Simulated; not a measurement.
# Si2H6 (singlet): RPA-PBE over a scan of the distance Si1–H5 along a hydrogen transfer, cc-pVDZ

How well do these functionals follow the top wave-function level for Si2H6 (singlet) over a scan of the distance Si1–H5 along a hydrogen transfer?

Program: an electronic-structure code, Gaussian basis. Level of theory: cc-pVDZ, all electrons in the functionals, frozen cores in the correlation of double hybrids and RPA. These are calculated values, not measurements.

The runs, in order: RPA-PBE, at 1.381 Å; 1.485 Å; 1.538 Å; 1.592 Å; 1.645 Å; 1.699 Å; 1.752 Å; 1.806 Å; 1.859 Å.

5 further runs of the same task are left out: 4 that didn't finish, 1 set aside as unsound or not needed.

## Step 1: The geometry

The geometry derives from fragments relaxed apart (PBE0/def2-TZVP) and kept rigid, so it is no stationary point. A hydrogen atom is moved between rigid fragments.

8 atoms, charge 0, spin multiplicity 1.

Atoms are counted from 1 here; the program's logs count them from 0.

Bond lengths: Si1–H2 1.485 Å, Si1–H3 1.485 Å, Si1–H4 1.485 Å, Si1–H5 1.485 Å, Si6–H7 1.526 Å, Si6–H8 1.526 Å. Angles: H2–Si1–H3 109.5°, H2–Si1–H4 109.5°, H2–Si1–H5 109.5°, H3–Si1–H4 109.5°, H3–Si1–H5 109.5°, H4–Si1–H5 109.5°, H7–Si6–H8 91.2°.

No dispersion term is added.

The geometry shown and the zero of energy belong to the point 1.485 Å. The yardstick, UCCSD(T), and other wave-function levels (R restricted, U unrestricted, valence and pair active spaces) come from earlier runs.

## Step 2: RPA-PBE, 1.381 Å

The input, in.yaml:

```yaml
crystal:
  periodic: [false, false, false]
  atoms:
    - {symbol: Si, position_ang: [-1.614212, 0.028327, 0.000000]}
    - {symbol: H, position_ang: [-2.109084, 1.428035, 0.000001]}
    - {symbol: H, position_ang: [-2.109083, -0.671527, 1.212183]}
    - {symbol: H, position_ang: [-2.109084, -0.671527, -1.212182]}
    - {symbol: H, position_ang: [-0.233212, 0.028327, 0.000000]}
    - {symbol: Si, position_ang: [1.684788, 0.028327, -0.000001]}
    - {symbol: H, position_ang: [2.296968, -0.845957, 1.090012]}
    - {symbol: H, position_ang: [2.296968, -0.845957, -1.090013]}
basis:
  gaussian: {orbitals: cc-pVDZ}
magnetization: {spin_polarized: true, initial_magnetization: 0}
hamiltonian: {xc: {name: PBE}}
correlation: {method: rpa, electrons: outside_noble_gas}
```

The run is started by

```console
dft run in.yaml --threads 1 --pin off --events-out ev --progress --plain --max-ram 2393MiB
```

Output:

```text
Functional definition: PBE
  name "PBE"
  cite "Perdew, Burke & Ernzerhof, Phys. Rev. Lett. 77, 3865 (1996) doi:10.1103/PhysRevLett.77.3865"
  parent pbe
  parameter kappa = 0.804
  parameter beta = 0.06672455060314922
  exchange = pbe_x(kappa = kappa, mu = beta*pi^2/3)
  correlation = pbe_c(beta = beta)
625 factors; integrals over basis functions are off by at most 1.3e-3 eV
mean field evaluation 1: about -15839.6562 eV, gradient 1.1e1 eV
mean field evaluation 2: about -15839.6509 eV, gradient 1.1e1 eV
mean field evaluation 4: about -15840.5956 eV, gradient 4.4e0 eV
mean field evaluation 8: about -15840.8331 eV, gradient 4.1e-2 eV
mean field evaluation 16: about -15840.8331 eV, gradient 1.4e-6 eV
mean field -15840.83312590 eV, -582.1398800745 hartree, gradient 1.4e-6 eV, S^2 0.000000; 2 other end points of the search recorded, 0 dependent functions left out
10 core orbitals not correlated: weight in the atoms' cores, before any rotation towards them, 1.000 or more for the frozen orbitals, at most 0.000 for the correlated occupied ones
reference -15815.36807582 eV, -581.2040567449 hartree; 7, 7 occupied and 49, 49 virtual orbitals, 625 factors
Total energy: -15827.98072431 eV, -581.6675630278 hartree
```

Wall time 5.5 s (1 thread of AMD EPYC 7R43, shared host).

From the report: ⟨S²⟩ of the determinant 0.000 (pure singlet: 0.00).

## Step 3: RPA-PBE, 1.485 Å

The input, in.yaml:

```yaml
crystal:
  periodic: [false, false, false]
  atoms:
    - {symbol: Si, position_ang: [-1.615891, 0.028327, 0.000000]}
    - {symbol: H, position_ang: [-2.110763, 1.428035, 0.000001]}
    - {symbol: H, position_ang: [-2.110762, -0.671527, 1.212183]}
    - {symbol: H, position_ang: [-2.110763, -0.671527, -1.212182]}
    - {symbol: H, position_ang: [-0.131276, 0.028327, 0.000000]}
    - {symbol: Si, position_ang: [1.683109, 0.028327, -0.000001]}
    - {symbol: H, position_ang: [2.295290, -0.845957, 1.090012]}
    - {symbol: H, position_ang: [2.295289, -0.845957, -1.090013]}
basis:
  gaussian: {orbitals: cc-pVDZ}
magnetization: {spin_polarized: true, initial_magnetization: 0}
hamiltonian: {xc: {name: PBE}}
correlation: {method: rpa, electrons: outside_noble_gas}
```

Same command.

Output (excerpt; [...] marks lines left out):

```text
Functional definition: PBE
  name "PBE"
  cite "Perdew, Burke & Ernzerhof, Phys. Rev. Lett. 77, 3865 (1996) doi:10.1103/PhysRevLett.77.3865"
  parent pbe
[...]
623 factors; integrals over basis functions are off by at most 1.4e-3 eV
[...]
mean field -15841.04192905 eV, -582.1475534489 hartree, gradient 2.3e-6 eV, S^2 0.000000; 3 other end points of the search recorded, 0 dependent functions left out
10 core orbitals not correlated: weight in the atoms' cores, before any rotation towards them, 1.000 or more for the frozen orbitals, at most 0.000 for the correlated occupied ones
reference -15815.42211297 eV, -581.2060425735 hartree; 7, 7 occupied and 49, 49 virtual orbitals, 623 factors
Total energy: -15828.10705200 eV, -581.6722054848 hartree
```

It took 6.5 s on 1 thread of AMD EPYC 7R43, shared host.

From the report: ⟨S²⟩ of the determinant 0.000 (pure singlet: 0.00).

## Step 4: RPA-PBE, 1.538 Å

The input, in.yaml:

```yaml
crystal:
  periodic: [false, false, false]
  atoms:
    - {symbol: Si, position_ang: [-1.616756, 0.028327, 0.000000]}
    - {symbol: H, position_ang: [-2.111628, 1.428035, 0.000001]}
    - {symbol: H, position_ang: [-2.111627, -0.671527, 1.212183]}
    - {symbol: H, position_ang: [-2.111628, -0.671527, -1.212182]}
    - {symbol: H, position_ang: [-0.078756, 0.028327, 0.000000]}
    - {symbol: Si, position_ang: [1.682244, 0.028327, 0.000000]}
    - {symbol: H, position_ang: [2.294425, -0.845957, 1.090012]}
    - {symbol: H, position_ang: [2.294424, -0.845957, -1.090013]}
basis:
  gaussian: {orbitals: cc-pVDZ}
magnetization: {spin_polarized: true, initial_magnetization: 0}
hamiltonian: {xc: {name: PBE}}
correlation: {method: rpa, electrons: outside_noble_gas}
```

Same command.

Output (excerpt; [...] marks lines left out):

```text
Functional definition: PBE
  name "PBE"
  cite "Perdew, Burke & Ernzerhof, Phys. Rev. Lett. 77, 3865 (1996) doi:10.1103/PhysRevLett.77.3865"
  parent pbe
[...]
623 factors; integrals over basis functions are off by at most 1.4e-3 eV
[...]
mean field -15841.07301929 eV, -582.1486959938 hartree, gradient 2.4e-6 eV, S^2 0.000000; 3 other end points of the search recorded, 0 dependent functions left out
10 core orbitals not correlated: weight in the atoms' cores, before any rotation towards them, 1.000 or more for the frozen orbitals, at most 0.000 for the correlated occupied ones
reference -15815.36582625 eV, -581.2039740748 hartree; 7, 7 occupied and 49, 49 virtual orbitals, 623 factors
Total energy: -15828.09854056 eV, -581.6718926950 hartree
```

Run time: 7 s. Hardware: 1 thread of AMD EPYC 7R43, shared host.

From the report: ⟨S²⟩ of the determinant 0.000 (pure singlet: 0.00).

From 1.485 Å: +0.009 eV.

## Step 5: RPA-PBE, 1.592 Å

The input, in.yaml:

```yaml
crystal:
  periodic: [false, false, false]
  atoms:
    - {symbol: Si, position_ang: [-1.617631, 0.028327, 0.000000]}
    - {symbol: H, position_ang: [-2.112503, 1.428035, 0.000001]}
    - {symbol: H, position_ang: [-2.112502, -0.671527, 1.212183]}
    - {symbol: H, position_ang: [-2.112502, -0.671527, -1.212182]}
    - {symbol: H, position_ang: [-0.025631, 0.028327, 0.000000]}
    - {symbol: Si, position_ang: [1.681369, 0.028327, 0.000000]}
    - {symbol: H, position_ang: [2.293550, -0.845957, 1.090012]}
    - {symbol: H, position_ang: [2.293549, -0.845957, -1.090013]}
basis:
  gaussian: {orbitals: cc-pVDZ}
magnetization: {spin_polarized: true, initial_magnetization: 0}
hamiltonian: {xc: {name: PBE}}
correlation: {method: rpa, electrons: outside_noble_gas}
```

Launched as before.

Output (excerpt; [...] marks lines left out):

```text
Functional definition: PBE
  name "PBE"
  cite "Perdew, Burke & Ernzerhof, Phys. Rev. Lett. 77, 3865 (1996) doi:10.1103/PhysRevLett.77.3865"
  parent pbe
[...]
623 factors; integrals over basis functions are off by at most 1.3e-3 eV
[...]
mean field -15841.06432703 eV, -582.1483765593 hartree, gradient 2.6e-6 eV, S^2 0.000000; 3 other end points of the search recorded, 0 dependent functions left out
10 core orbitals not correlated: weight in the atoms' cores, before any rotation towards them, 1.000 or more for the frozen orbitals, at most 0.000 for the correlated occupied ones
reference -15815.26531091 eV, -581.2002802043 hartree; 7, 7 occupied and 49, 49 virtual orbitals, 623 factors
Total energy: -15828.05372527 eV, -581.6702457634 hartree
```

Wall time 4.5 s (1 thread of AMD EPYC 7R43, shared host).

From the report: ⟨S²⟩ of the determinant 0.000 (pure singlet: 0.00).

From 1.485 Å: +0.053 eV.

## Step 6: RPA-PBE, 1.645 Å

The input, in.yaml:

```yaml
crystal:
  periodic: [false, false, false]
  atoms:
    - {symbol: Si, position_ang: [-1.618489, 0.028327, 0.000000]}
    - {symbol: H, position_ang: [-2.113361, 1.428035, 0.000001]}
    - {symbol: H, position_ang: [-2.113360, -0.671527, 1.212183]}
    - {symbol: H, position_ang: [-2.113361, -0.671527, -1.212182]}
    - {symbol: H, position_ang: [0.026511, 0.028327, 0.000000]}
    - {symbol: Si, position_ang: [1.680511, 0.028327, 0.000000]}
    - {symbol: H, position_ang: [2.292692, -0.845957, 1.090012]}
    - {symbol: H, position_ang: [2.292691, -0.845957, -1.090013]}
basis:
  gaussian: {orbitals: cc-pVDZ}
magnetization: {spin_polarized: true, initial_magnetization: 0}
hamiltonian: {xc: {name: PBE}}
correlation: {method: rpa, electrons: outside_noble_gas}
```

Launched as before.

Output (excerpt; [...] marks lines left out):

```text
Functional definition: PBE
  name "PBE"
  cite "Perdew, Burke & Ernzerhof, Phys. Rev. Lett. 77, 3865 (1996) doi:10.1103/PhysRevLett.77.3865"
  parent pbe
[...]
623 factors; integrals over basis functions are off by at most 1.2e-3 eV
[...]
mean field -15841.02221275 eV, -582.1468288882 hartree, gradient 2.6e-6 eV, S^2 0.000000; 4 other end points of the search recorded, 0 dependent functions left out
10 core orbitals not correlated: weight in the atoms' cores, before any rotation towards them, 1.000 or more for the frozen orbitals, at most 0.000 for the correlated occupied ones
reference -15815.13140358 eV, -581.1953592003 hartree; 7, 7 occupied and 49, 49 virtual orbitals, 623 factors
Total energy: -15827.98139391 eV, -581.6675876350 hartree
```

Wall time 6.5 s (1 thread of AMD EPYC 7R43, shared host).

From the report: ⟨S²⟩ of the determinant 0.000 (pure singlet: 0.00).

From 1.485 Å: +0.126 eV.

## Step 7: RPA-PBE, 1.699 Å

The input, in.yaml:

```yaml
crystal:
  periodic: [false, false, false]
  atoms:
    - {symbol: Si, position_ang: [-1.619364, 0.028327, 0.000000]}
    - {symbol: H, position_ang: [-2.114236, 1.428035, 0.000001]}
    - {symbol: H, position_ang: [-2.114235, -0.671527, 1.212183]}
    - {symbol: H, position_ang: [-2.114236, -0.671527, -1.212182]}
    - {symbol: H, position_ang: [0.079636, 0.028327, 0.000000]}
    - {symbol: Si, position_ang: [1.679636, 0.028327, 0.000000]}
    - {symbol: H, position_ang: [2.291817, -0.845957, 1.090012]}
    - {symbol: H, position_ang: [2.291816, -0.845957, -1.090013]}
basis:
  gaussian: {orbitals: cc-pVDZ}
magnetization: {spin_polarized: true, initial_magnetization: 0}
hamiltonian: {xc: {name: PBE}}
correlation: {method: rpa, electrons: outside_noble_gas}
```

The command is unchanged.

Output (excerpt; [...] marks lines left out):

```text
Functional definition: PBE
  name "PBE"
  cite "Perdew, Burke & Ernzerhof, Phys. Rev. Lett. 77, 3865 (1996) doi:10.1103/PhysRevLett.77.3865"
  parent pbe
[...]
623 factors; integrals over basis functions are off by at most 1.2e-3 eV
[...]
mean field -15840.94775567 eV, -582.1440926407 hartree, gradient 2.3e-6 eV, S^2 0.000000; 4 other end points of the search recorded, 0 dependent functions left out
10 core orbitals not correlated: weight in the atoms' cores, before any rotation towards them, 1.000 or more for the frozen orbitals, at most 0.000 for the correlated occupied ones
reference -15814.96364590 eV, -581.1891942195 hartree; 7, 7 occupied and 49, 49 virtual orbitals, 623 factors
Total energy: -15827.88270681 eV, -581.6639609511 hartree
```

Run time: 7.5 s. Hardware: 1 thread of AMD EPYC 7R43, shared host.

From the report: ⟨S²⟩ of the determinant 0.000 (pure singlet: 0.00).

From 1.485 Å: +0.224 eV.

## Step 8: RPA-PBE, 1.752 Å

The input, in.yaml:

```yaml
crystal:
  periodic: [false, false, false]
  atoms:
    - {symbol: Si, position_ang: [-1.620223, 0.028327, 0.000000]}
    - {symbol: H, position_ang: [-2.115095, 1.428035, 0.000001]}
    - {symbol: H, position_ang: [-2.115094, -0.671527, 1.212183]}
    - {symbol: H, position_ang: [-2.115094, -0.671527, -1.212182]}
    - {symbol: H, position_ang: [0.131777, 0.028327, 0.000000]}
    - {symbol: Si, position_ang: [1.678777, 0.028327, 0.000000]}
    - {symbol: H, position_ang: [2.290958, -0.845957, 1.090012]}
    - {symbol: H, position_ang: [2.290957, -0.845957, -1.090013]}
basis:
  gaussian: {orbitals: cc-pVDZ}
magnetization: {spin_polarized: true, initial_magnetization: 0}
hamiltonian: {xc: {name: PBE}}
correlation: {method: rpa, electrons: outside_noble_gas}
```

Launched as before.

Output (excerpt; [...] marks lines left out):

```text
Functional definition: PBE
  name "PBE"
  cite "Perdew, Burke & Ernzerhof, Phys. Rev. Lett. 77, 3865 (1996) doi:10.1103/PhysRevLett.77.3865"
  parent pbe
[...]
623 factors; integrals over basis functions are off by at most 1.2e-3 eV
[...]
mean field -15840.84324507 eV, -582.1402519471 hartree, gradient 2.0e-6 eV, S^2 0.000000; 4 other end points of the search recorded, 0 dependent functions left out
10 core orbitals not correlated: weight in the atoms' cores, before any rotation towards them, 1.000 or more for the frozen orbitals, at most 0.000 for the correlated occupied ones
reference -15814.76968581 eV, -581.1820663176 hartree; 7, 7 occupied and 49, 49 virtual orbitals, 623 factors
Total energy: -15827.76169515 eV, -581.6595138544 hartree
```

Wall time 10 s (1 thread of AMD EPYC 7R43, shared host).

From the report: ⟨S²⟩ of the determinant 0.000 (pure singlet: 0.00).

From 1.485 Å: +0.345 eV.

## Step 9: RPA-PBE, 1.806 Å

The input, in.yaml:

```yaml
crystal:
  periodic: [false, false, false]
  atoms:
    - {symbol: Si, position_ang: [-1.621097, 0.028327, 0.000000]}
    - {symbol: H, position_ang: [-2.115969, 1.428035, 0.000001]}
    - {symbol: H, position_ang: [-2.115968, -0.671527, 1.212183]}
    - {symbol: H, position_ang: [-2.115969, -0.671527, -1.212182]}
    - {symbol: H, position_ang: [0.184903, 0.028327, 0.000000]}
    - {symbol: Si, position_ang: [1.677903, 0.028327, 0.000000]}
    - {symbol: H, position_ang: [2.290083, -0.845957, 1.090012]}
    - {symbol: H, position_ang: [2.290083, -0.845957, -1.090013]}
basis:
  gaussian: {orbitals: cc-pVDZ}
magnetization: {spin_polarized: true, initial_magnetization: 0}
hamiltonian: {xc: {name: PBE}}
correlation: {method: rpa, electrons: outside_noble_gas}
```

Same command.

Output (excerpt; [...] marks lines left out):

```text
Functional definition: PBE
  name "PBE"
  cite "Perdew, Burke & Ernzerhof, Phys. Rev. Lett. 77, 3865 (1996) doi:10.1103/PhysRevLett.77.3865"
  parent pbe
[...]
622 factors; integrals over basis functions are off by at most 1.3e-3 eV
[...]
mean field -15840.70102587 eV, -582.1350254881 hartree, gradient 2.9e-6 eV, S^2 0.000000; 4 other end points of the search recorded, 0 dependent functions left out
10 core orbitals not correlated: weight in the atoms' cores, before any rotation towards them, 1.000 or more for the frozen orbitals, at most 0.000 for the correlated occupied ones
reference -15814.54028863 eV, -581.1736361267 hartree; 7, 7 occupied and 49, 49 virtual orbitals, 622 factors
Total energy: -15827.61049771 eV, -581.6539574511 hartree
```

Run time: 8 s. Hardware: 1 thread of AMD EPYC 7R43, shared host.

From the report: ⟨S²⟩ of the determinant 0.000 (pure singlet: 0.00).

From 1.485 Å: +0.497 eV.

## Step 10: RPA-PBE, 1.859 Å

The input, in.yaml:

```yaml
crystal:
  periodic: [false, false, false]
  atoms:
    - {symbol: Si, position_ang: [-1.621956, 0.028327, 0.000000]}
    - {symbol: H, position_ang: [-2.116828, 1.428035, 0.000001]}
    - {symbol: H, position_ang: [-2.116827, -0.671527, 1.212183]}
    - {symbol: H, position_ang: [-2.116828, -0.671527, -1.212182]}
    - {symbol: H, position_ang: [0.237044, 0.028327, 0.000000]}
    - {symbol: Si, position_ang: [1.677044, 0.028327, 0.000000]}
    - {symbol: H, position_ang: [2.289225, -0.845957, 1.090012]}
    - {symbol: H, position_ang: [2.289224, -0.845957, -1.090013]}
basis:
  gaussian: {orbitals: cc-pVDZ}
magnetization: {spin_polarized: true, initial_magnetization: 0}
hamiltonian: {xc: {name: PBE}}
correlation: {method: rpa, electrons: outside_noble_gas}
```

The command is unchanged.

Output (excerpt; [...] marks lines left out):

```text
Functional definition: PBE
  name "PBE"
  cite "Perdew, Burke & Ernzerhof, Phys. Rev. Lett. 77, 3865 (1996) doi:10.1103/PhysRevLett.77.3865"
  parent pbe
[...]
622 factors; integrals over basis functions are off by at most 1.3e-3 eV
[...]
mean field -15840.51948804 eV, -582.1283540957 hartree, gradient 9.6e-6 eV, S^2 0.000000; 4 other end points of the search recorded, 0 dependent functions left out
10 core orbitals not correlated: weight in the atoms' cores, before any rotation towards them, 1.000 or more for the frozen orbitals, at most 0.000 for the correlated occupied ones
reference -15814.27847774 eV, -581.1640147538 hartree; 7, 7 occupied and 49, 49 virtual orbitals, 622 factors
Total energy: -15827.42776265 eV, -581.6472420614 hartree
```

Wall time 18 s (1 thread of AMD EPYC 7R43, shared host).

From the report: ⟨S²⟩ of the determinant 0.000 (pure singlet: 0.00).

From 1.485 Å: +0.679 eV.

## Step 11: Against the wave-function levels

No level is safe as a reference over these points; UCCSD(T) serves as a yardstick only. It comes from earlier runs at the same points. Energies in eV, counted from 1.485 Å; blanks weren't run or aren't comparable.

```csv
level,1.381 Å,1.485 Å,1.538 Å,1.592 Å,1.645 Å,1.699 Å,1.752 Å,1.806 Å,1.859 Å
UCCSD(T),0.121,0.000,0.014,0.066,0.148,0.281,0.427,0.605,0.806
RPA-PBE,0.126,0.000,0.009,0.053,0.126,0.224,0.345,0.497,0.679
```

Largest miss and mean time a point (UCCSD(T) took 26 s a point; shared hosts):

```
  level  largest miss (eV)    where  time a point
RPA-PBE             -0.126  1.859 Å         8.1 s
```

## Step 12: Results

| quantity | value |
| --- | --- |
| span of the UCCSD(T) curve | 0.806 eV |
| largest miss, RPA-PBE | -0.126 eV (1.859 Å) |

In words: RPA-PBE strays by up to 0.126 eV, at 1.859 Å. Functionals and the yardstick converge differently with the basis, so part of each miss in cc-pVDZ is the basis. The yardstick itself may be off where one determinant is a poor start.
